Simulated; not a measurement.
**BHS (singlet): trial inputs and their diagnosis at distance B1–H3 = 1.917 Å**

2 inputs are run for BHS (singlet) as typed; the log has to tell whether the result can be used and what must change.

Program: an electronic-structure code, Gaussian basis. Level of theory: the settings change from run to run. These are calculated values, not measurements.

16 further runs of the same task are left out: 12 that didn't finish, 4 set aside as unsound or not needed.

## (1) The system

The geometry derives from a PBE0/def2-TZVP stationary point (not a proven minimum). One bond is set to the value named and the two fragments are kept rigid.

3 atoms, charge 0, spin multiplicity 1.

Atoms are counted from 1 here; the program's logs count them from 0.

Bond lengths: B1–S2 1.598 Å.

## (2) Attempt 1

The input, in.yaml:

```yaml
crystal:
  periodic: [false, false, false]
  atoms:
    - {symbol: B, position_ang: [0.000000, 0.000000, -0.106400]}
    - {symbol: S, position_ang: [0.000000, 0.000000, -1.704200]}
    - {symbol: H, position_ang: [0.000000, 0.000000, 1.810600]}
basis:
  gaussian: {orbitals: def2-SVP}
correlation: {active_space: {ras: {orbitals: [5, 0, 26], electrons: 11, max_holes: 2, max_particles: 2}, fixed_orbitals: true}}
```

The run is started by

```sh
dft run in.yaml --threads 1 --pin off --events-out ev --progress --plain --max-ram 2393MiB
```

Log:

```text
Functional definition: HF
  name "HF"
  cite "Fock, Z. Phys. 61, 126 (1930) doi:10.1007/BF01340294"
  parent pbe
  exchange = exact_x
  correlation = 0
355 factors; integrals over basis functions are off by at most 1.7e-3 eV
mean field evaluation 1: about -11497.2717 eV, gradient 1.5e1 eV
mean field evaluation 2: about -11497.2744 eV, gradient 1.5e1 eV
mean field evaluation 4: about -11498.3051 eV, gradient 2.1e0 eV
mean field evaluation 8: about -11498.3405 eV, gradient 1.8e-4 eV
mean field -11498.34053174 eV, -422.5562206865 hartree, gradient 1.5e-6 eV, S^2 0.000000; 0 other end points of the search recorded, 0 dependent functions left out
reference -11498.34053174 eV, -422.5562206865 hartree; 11, 11 occupied and 26, 26 virtual orbitals, 355 factors
Error: 11 electrons in 31 orbitals form no window around the highest filled level of the reference
```

Run time: 0.12 s. Hardware: 1 thread of Arm Neoverse V2, shared host.

Diagnosis: The run stopped with an error. The electron count of the restricted space is wrong. To mend it, count the correlated electrons again.

## (3) Attempt 2

The input, in.yaml:

```yaml
crystal:
  periodic: [false, false, false]
  atoms:
    - {symbol: B, position_ang: [0.000000, 0.000000, -0.106400]}
    - {symbol: S, position_ang: [0.000000, 0.000000, -1.704200]}
    - {symbol: H, position_ang: [0.000000, 0.000000, 1.810600]}
basis:
  gaussian: {orbitals: aug-cc-pVDZ, fitting: {mean_field: def2-universal-jkfit}}
correlation: {method: fic_mrcisd_q, electrons: outside_noble_gas, active_space: {window: {electrons: 2, orbitals: 2}, places: [1, 2]}}
```

Launched as before.

Log:

```text
Error: invalid value for `correlation.active_space`: name one of window, places and ras
```

Wall time 0.03 s (1 thread of Arm Neoverse V2, shared host).

Diagnosis: The run was refused. The active space is defined twice. Cure: keep one definition.

## (4) How the runs ended

```
attempt                      level                ended                                                cause    time
      1              CISD/def2-SVP  stopped by an error  the electron count of the restricted space is wrong  0.12 s
      2  MRCISD+Q(2,2)/aug-cc-pVDZ              refused                    the active space is defined twice  0.03 s
```

1 stopped by an error, 1 refused.
